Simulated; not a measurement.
In PBEsol in a plane-wave PAW code, CsBr in the CsCl type structure (Pm-3m) relaxes to a = 4.242 Å. Cs has 8 nearest neighbours from 3.67 Å (cubic); Br has 8 nearest neighbours from 3.67 Å (cubic). Against the elements it lies at -1.78 eV/atom, with no fitted shifts.

It is gapped at this level: 4.45 eV (direct). The valence maximum lies at Γ and the conduction minimum at Γ. The screened hybrid HSE06 puts the gap at 5.83 eV. Gap from PBEsol with spin–orbit coupling: 4.26 eV. Electrons at the band edge weigh 0.29 mₑ (isotropic).

An equation-of-state fit gives a bulk modulus of 15.8 GPa.

Measured, for comparison: gap (eV) 7.30 [temperature not stated; as given in arXiv:cond-mat/9809176] against 4.45 (4.26 with spin–orbit coupling); HSE06 5.83; ΔH_f (eV/atom) -2.10 [room temperature; 298 K; as given in Amanda Wang, Ryan Kingsbury, Matthew McDermott et al., Scientific Reports (2021), doi:10.1038/s41598-021-94550-5] against -1.78. The calculation is for a static lattice.

The PBEsol relaxation kept the symmetry of its start. The references are the lowest solids computed at this level, not always the standard phases. Scalar-relativistic: spin–orbit coupling is off unless named, which matters more the heavier the elements.

Potentials: the later of the program's two PAW sets.
